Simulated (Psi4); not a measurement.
# AlCl (aluminium monochloride): HF/STO-3G

What is the vertical singlet–triplet gap of AlCl (aluminium monochloride) at HF/STO-3G? 

The calculation is run with Psi4 1.11.

4 further runs of the same task are left out: 4 that didn't finish.

**What is known from experiment.**

For the free AlCl molecule, ultraviolet absorption in laser-ablated gas cooled by helium puts the A¹Π(v′=0) ← X¹Σ⁺(v=0) Q branch of Al³⁵Cl, a peak of overlapping lines, at 38237.4877 ± 0.0005 cm⁻¹ [1]. Laser-induced fluorescence in a cryogenic buffer-gas beam used the same Q transitions, at a nominal wavelength of 261.5 nm [2]. A Dunham fit to the absorption data, which cover only the 0–0 and 1–1 bands, gives a minimum-to-minimum energy Tₑ of 38253.22 ± 0.02 cm⁻¹ [1]. The Q-branch peak lies about 16 cm⁻¹ below this, chiefly because the zero-point energy is smaller in the A state.

For the A state, the fit gives harmonic frequencies ωₑ of 452.54 ± 0.05 cm⁻¹ (Al³⁵Cl) and 447.19 ± 0.05 cm⁻¹ (Al³⁷Cl) [1]; anharmonicity puts the fundamentals about 11 cm⁻¹ lower. The rotational constants Bₑ are 0.24535 ± 0.00002 and 0.23958 ± 0.00002 cm⁻¹, respectively [1]. The equilibrium bond length is reported as 2.1220 Å [1], but Bₑ implies a bond about 0.002 Å longer, so the third decimal is doubtful.

For the a³Π₁ state, two experimental Tₑ values quoted from earlier work are 24593.84 and 24855.46 cm⁻¹ [1]. Their difference is close to the zero-point energy of the triplet state, so the higher value may refer to its v=0 level, counted from the ground-state minimum, rather than to its own minimum. The same two experiments give a³Π₁–a³Π₀ splittings of 65.84 and 62.36 cm⁻¹, and a³Π₂–a³Π₁ splittings of 64.16 and 64.29 cm⁻¹ [1]; the spread is thus much larger for the lower interval.

Sources

[1] "Spectroscopy on the $A^1\Pi \leftarrow X^1\Sigma^+$ Transition of Buffer-Gas Cooled AlCl" (2021, arXiv:2105.01211)
[2] "Low Duty Cycle Pulsed UV Technique for Spectroscopy of Aluminum Monochloride" (2024, arXiv:2406.03483)

This is context; the session makes no direct comparison.

### Step 1. The system as given

AlCl: 2 atoms, total charge 0, spin state singlet. As SMILES, `[Al][Cl]`. Geometry: the measured bond length.

Bond lengths: Al1–Cl2 2.130 Å.

### Step 2. The energy at HF/STO-3G

Contents of input.in:

```
memory 1600 mb

molecule {
  0 1
  Al     0.000000     0.000000     0.000000
  Cl     0.000000     0.000000     2.130113
  units angstrom
  symmetry c1
}

set basis STO-3G
set reference rhf
set puream true
set e_convergence 1e-09
set d_convergence 1e-08
set scf_type pk

E = energy('scf')
```

The run is started by

```bash
$ psi4 -n 1 input.in input.out
```

input.out:

```text
[...]
  Running in c1 symmetry.
[...]
  Nuclear repulsion =   54.902328448335837
[...]
  Multiplicity = 1
[...]
  Nalpha       = 15
  Nbeta        = 15
[...]
    Number of basis functions: 18
[...]
   @RHF iter   1:  -693.63933164074433   -1.13347e+00   6.31622e-03 DIIS/ADIIS
[...]
   @RHF iter   8:  -693.65660809699511    4.54747e-13   1.22764e-09 DIIS
[...]
    Orbital Energies [Eh]
    ---------------------
    Doubly Occupied:
       1A   -103.502620     2A    -57.768909     3A    -10.207932
       4A     -7.650349     5A     -7.647140     6A     -7.647140
       7A     -4.711949     8A     -2.926185     9A     -2.925080
      10A     -2.925080    11A     -0.915452    12A     -0.420644
      13A     -0.322268    14A     -0.322268    15A     -0.218049
[...]
  @RHF Final Energy:  -693.65660809699511
   => Energetics <=
    Nuclear Repulsion Energy =             54.9023284483358367
    One-Electron Energy =               -1076.8957442398327657
    Two-Electron Energy =                 328.3368076945018288
    Total Energy =                       -693.6566080969951145
[...]
 Multipole Moments:
 ------------------------------------------------------------------------------------
     Multipole            Electronic (a.u.)      Nuclear  (a.u.)        Total (a.u.)
 ------------------------------------------------------------------------------------
 L = 1.  Multiply by 2.5417464519 to convert [e a0] to [Debye]
 Dipole X            :         -0.0000000            0.0000000           -0.0000000
 Dipole Y            :         -0.0000000            0.0000000           -0.0000000
 Dipole Z            :         -1.9570585            0.2658241           -1.6912344
 Magnitude           :                                                    1.6912344
[...]
```

Run time: 5.7 s. Hardware: 1 thread of Intel Xeon at 2.50GHz (Skylake/Cascade Lake), shared host; peak memory 0.18 GiB.

### Step 3. The triplet

Contents of alcl.in:

```
memory 1600 MB

molecule {
  0 3
  Al     0.00000000     0.00000000     0.00000000
  Cl     0.00000000     0.00000000     4.02533018
  units bohr
  symmetry c1
}

set {
  reference uhf
  puream true
  e_convergence 1e-09
  d_convergence 1e-08
  scf_type pk
  maxiter 100
}

e_tot, wfn = energy("hf/STO-3G", return_wfn=True)
oeprop(wfn, "QUADRUPOLE", "WIBERG_LOWDIN_INDICES", "LOWDIN_CHARGES")
```

The run is started by

```bash
$ psi4 -i alcl.in -o alcl.out -n 1
```

alcl.out:

```text
[...]
  Running in c1 symmetry.
[...]
  Nuclear repulsion =   54.902328533953948
[...]
  Multiplicity = 3
[...]
  Nalpha       = 16
  Nbeta        = 14
[...]
    Number of basis functions: 18
[...]
   @UHF iter   1:  -693.49247695991187   -9.86612e-01   6.52290e-03 ADIIS/DIIS
[...]
   @UHF iter  10:  -693.51364715837485    5.68434e-13   2.10142e-09 DIIS
[...]
   @S^2 Observed:                2.000790531E+00
[...]
    Orbital Energies [Eh]
    ---------------------
    Alpha Occupied:
       1A   -103.524243     2A    -57.724410     3A    -10.224820
       4A     -7.669491     5A     -7.663783     6A     -7.663491
       7A     -4.691084     8A     -2.934347     9A     -2.907325
      10A     -2.901105    11A     -0.917106    12A     -0.458039
      13A     -0.335521    14A     -0.324598    15A     -0.292839
      16A     -0.083752
    Alpha Virtual:
      17A      0.292691    18A      0.492029
    Beta Occupied:
[...]
  @UHF Final Energy:  -693.51364715837485
   => Energetics <=
    Nuclear Repulsion Energy =             54.9023285339539484
    One-Electron Energy =               -1076.9131524605281811
    Two-Electron Energy =                 328.4971767681993242
    Total Energy =                       -693.5136471583748516
  UHF NO Occupations:
  HONO-2 :   14  A 1.9996603
  HONO-1 :   15  A 1.0000000
[...]
 Multipole Moments:
 ------------------------------------------------------------------------------------
     Multipole            Electronic (a.u.)      Nuclear  (a.u.)        Total (a.u.)
 ------------------------------------------------------------------------------------
 L = 1.  Multiply by 2.5417464519 to convert [e a0] to [Debye]
 Dipole X            :         -0.0000000            0.0000000           -0.0000000
 Dipole Y            :          0.0000000            0.0000000            0.0000000
 Dipole Z            :         -2.2956895            0.2658241           -2.0298653
 Magnitude           :                                                    2.0298653
 L = 2.  Multiply by 1.3450342976 to convert [e a0^2] to [Debye ang]
 Quadrupole XX       :        -15.6264789            0.0000000          -15.6264789
 Quadrupole XY       :          0.0042833            0.0000000            0.0042833
[...]
```

Wall time 5.4 s (1 thread of Intel Xeon at 2.50GHz (Skylake/Cascade Lake), shared host); peak memory 0.18 GiB.

### Step 4. Outcome

Level: HF/STO-3G.

| quantity | value |
| --- | --- |
| singlet: total energy | -693.65661 Eh |
| singlet: dipole moment | 4.30 D |
| singlet: HOMO energy | -5.93 eV |
| singlet: LUMO energy | 8.67 eV |
| singlet: HOMO–LUMO gap | 14.61 eV |
| triplet: total energy | -693.51365 Eh |
| triplet: dipole moment | 5.16 D |
| triplet: HOMO energy (highest over α and β) | -2.28 eV |
| triplet: LUMO energy (lowest over α and β) | 4.80 eV |
| triplet: ⟨S²⟩ | 2.001 |
| vertical energy of the triplet above the singlet | 3.890 eV |

**Reading.** At this shape the triplet lies 3.89 eV (90 kcal/mol) above the singlet. In a minimal basis such a difference can be off by several eV, whatever the method.
